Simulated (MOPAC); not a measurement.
Input file for MOPAC: PM7 on H2O2 (SMILES OO), a point of a bond scan (R = 1.450 Å).

```
PM7 1SCF PRECISE CHARGE=0 THREADS=1
H2O2

O     -0.61557604 1    -0.05788777 1     0.38316321 1
O      0.61562593 1    -0.05429104 1    -0.38360931 1
H     -1.19250173 1     0.44901154 1    -0.20607379 1
H      1.19210259 1     0.44841896 1     0.20964252 1
```

The log:

```
*******************************************************************************
 **                                                                           **
 **                              MOPAC v23.2.5                                **
 **                                                                           **
 *******************************************************************************
 ** MOPAC's Digital Object Identifier: https://doi.org/10.5281/zenodo.6511958 **
 **                                                                           **
 ** Please cite the open-source release paper for use of this MOPAC version:  **
 ** J. E. Moussa and J. J. P. Stewart (2026)                                  **
 ** MOPAC: An open-source semiempirical molecular orbital program             **
 ** J. Open Source Softw., 11(119), 8025, https://doi.org/10.21105/joss.08025 **
 *******************************************************************************

                              PM7 CALCULATION RESULTS

 *******************************************************************************
 *  PM7        - The PM7 Hamiltonian to be used
 *
 *
 *
 *                 CHARGE ON SYSTEM = 0
 *
 *
 *
 *  PRECISE    - TIGHTER CRITERIA TO BE USED
 *  1SCF       - DO 1 SCF AND THEN STOP
 *  THREADS=1  - MULTI-THREADING NOT USED
 *  T=         - A TIME OF 172800.0 SECONDS REQUESTED
 *  DUMP=N     - RESTART FILE WRITTEN EVERY 7200.0 SECONDS REQUESTED
 *******************************************************************************
PM7 1SCF PRECISE CHARGE=0 THREADS=1
 H2O2

   ATOM   CHEMICAL          X               Y               Z
  NUMBER   SYMBOL      (ANGSTROMS)     (ANGSTROMS)     (ANGSTROMS)

     1       O         -0.61557604  *  -0.05788777  *   0.38316321  *
     2       O          0.61562593  *  -0.05429104  *  -0.38360931  *
     3       H         -1.19250173  *   0.44901154  *  -0.20607379  *
     4       H          1.19210259  *   0.44841896  *   0.20964252  *



          CARTESIAN COORDINATES

    NO.       ATOM           X           Y           Z

     1         O         -0.6156     -0.0579      0.3832
     2         O          0.6156     -0.0543     -0.3836
     3         H         -1.1925      0.4490     -0.2061
     4         H          1.1921      0.4484      0.2096

 General Reference for PM7:
 "Optimization of Parameters for Semiempirical Methods VI: More Modifications to the
 NDDO Approximations and Re-optimization of Parameters", J. J. P. Stewart, J. Mol. Mod., 1:32, 19 (2013)
 https://link.springer.com/article/10.1007/s00894-012-1667-x

           Empirical Formula: H2 O2  =     4 atoms



      MOLECULAR POINT GROUP   :   C2


      RHF CALCULATION, NO. OF DOUBLY OCCUPIED LEVELS = 7


 -------------------------------------------------------------------------------
 PM7 1SCF PRECISE CHARGE=0 THREADS=1
 H2O2



     1SCF WAS SPECIFIED, SO BFGS WAS NOT USED
     SCF FIELD WAS ACHIEVED


                              PM7 CALCULATION
                                                       MOPAC v23.2.5 Linux




          FINAL HEAT OF FORMATION =        -28.78439 KCAL/MOL =    -120.43388 KJ/MOL


          COSMO AREA              =         57.41 SQUARE ANGSTROMS
          COSMO VOLUME            =         38.24 CUBIC ANGSTROMS

          IONIZATION POTENTIAL    =         10.923561 EV
          HOMO LUMO ENERGIES (EV) =        -10.924  0.524
          NO. OF FILLED LEVELS    =          7
          MOLECULAR WEIGHT        =         34.0146         POINT GROUP:  C2

          MOLECULAR DIMENSIONS (Angstroms)

            Atom       Atom       Distance
            H     4    H     3     2.42057
            O     2    O     1     0.96684
            O     1    H     3     0.50481


          SCF CALCULATIONS        =          1





   ATOM   CHEMICAL          X               Y               Z
  NUMBER   SYMBOL      (ANGSTROMS)     (ANGSTROMS)     (ANGSTROMS)

     1       O         -0.61557604  *  -0.05788777  *   0.38316321  *
     2       O          0.61562593  *  -0.05429104  *  -0.38360931  *
     3       H         -1.19250173  *   0.44901154  *  -0.20607379  *
     4       H          1.19210259  *   0.44841896  *   0.20964252  *

                             CARTESIAN COORDINATES

   1    O       -0.615576040    -0.057887770     0.383163210
   2    O        0.615625930    -0.054291040    -0.383609310
   3    H       -1.192501730     0.449011540    -0.206073790
   4    H        1.192102590     0.448418960     0.209642520


           Empirical Formula: H2 O2  =     4 atoms



      MOLECULAR POINT GROUP   :   C2


                  EIGENVALUES
 -29.36328 -28.29132 -17.25228 -16.83398 -15.09800 -11.92105 -10.92356   0.52375
   4.61451   5.42059


              NET ATOMIC CHARGES AND DIPOLE CONTRIBUTIONS

  ATOM NO.   TYPE          CHARGE      No. of ELECS.   s-Pop       p-Pop
    1          O          -0.266405        6.2664     1.92100     4.34540
    2          O          -0.266405        6.2664     1.92100     4.34540
    3          H           0.266405        0.7336     0.73359
    4          H           0.266405        0.7336     0.73359
 DIPOLE           X         Y         Z       TOTAL
 POINT-CHG.    -0.001     1.292     0.005     1.292
 HYBRID        -0.000     0.248     0.001     0.248
 SUM           -0.001     1.540     0.006     1.540


          ATOMIC ORBITAL ELECTRON POPULATIONS

     Atom    s        px        py        pz
    1  O   1.92100   1.17891   1.80566   1.36083
    2  O   1.92100   1.17913   1.80988   1.35640
    3  H   0.73359
    4  H   0.73359

 **********************
 *                    *
 * JOB ENDED NORMALLY *
 *                    *
 **********************




 == MOPAC DONE ==
```

The run finished.

Cost: roughly 0.020 core-seconds.
